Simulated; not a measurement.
# Computed properties of MnF2

MnF2:
```yaml
crystal:
  lattice:
    - [3.46729, -3.46729, 0.00000]
    - [3.46729, 3.46729, 0.00000]
    - [0.00000, 0.00000, 3.30747]
  atoms:
    - { symbol: Mn, position: [0.00000, 0.00000, 0.00000] }
    - { symbol: Mn, position: [0.50000, 0.50000, 0.50000] }
    - { symbol: F, position: [0.30466, 0.69534, 0.00000] }
    - { symbol: F, position: [0.80466, 0.80466, 0.50000] }
    - { symbol: F, position: [0.69534, 0.30466, 0.00000] }
    - { symbol: F, position: [0.19534, 0.19534, 0.50000] }
```
The run is spin-polarised; directions of the spins, atom by atom: ↑ ↓ 0 0 0 0.

Space group P4_2/mnm (No. 136), rutile; conventional cell a = 4.903 Å, b = 4.903 Å, c = 3.307 Å, α = 90.00°, β = 90.00°, γ = 90.00°.

Method: HSE06 in a plane-wave PAW code. Structure relaxed to zero pressure with the same functional. Other levels are named where they apply.

### Cell and energy

- Volume per atom: 13.25 Å³
- Density: 3.88 g/cm³

### Electronic structure

- Band gap = 4.81 eV (indirect)
- Valence-band maximum = at S
- Conduction-band minimum = at Γ
- Smallest direct gap on the standard path = 4.85 eV

### Magnetism

Magnetic order: antiferromagnetic
Net moment: 0.00 μB per atom

### Mechanics

- Bulk modulus (Birch–Murnaghan fit) = 87.8 GPa
- Pressure derivative B′ = 5.1

### Charges

- Bader charges = Mn +1.66, F -0.83 e

Measured values beside these (the calculation is for a static lattice, so differences also hold thermal and zero-point effects unless the basis says static lattice):

```tsv
quantity	measured	HSE06	basis and source
gap (eV)	9.90	4.81	the source doubts the polymorph; temperature not stated; as given in Protik Das, Timur Bazhirov, Journal of Physics Conference Series (2019), arXiv:1808.05325
a (Å)	4.874	4.903	temperature not stated; as given in Cinthia Antunes Corrêa, Karel Výborný, Physical review. B. (2018), arXiv:1805.11339
c (Å)	3.311	3.307	temperature not stated; as given in Cinthia Antunes Corrêa, Karel Výborný, Physical review. B. (2018), arXiv:1805.11339
```

Symmetry was held in the HSE06 relaxation, as lowered by the spin order. The final state is antiferromagnetic, chosen from 5 collinear starts compared on coarse meshes with r²SCAN (ties went to the first, and starts can fall back to one state), not a proven ground state. Other orbital occupations within this spin state were not tried. The hybrid was solved on a coarse mesh, the path and, where they were found, the r²SCAN edge points; its band edges are the extreme levels among these. Point labels and valley counts follow the cell and symmetry of the run, lower than the named group.

Potentials: the later of the program's two PAW sets.
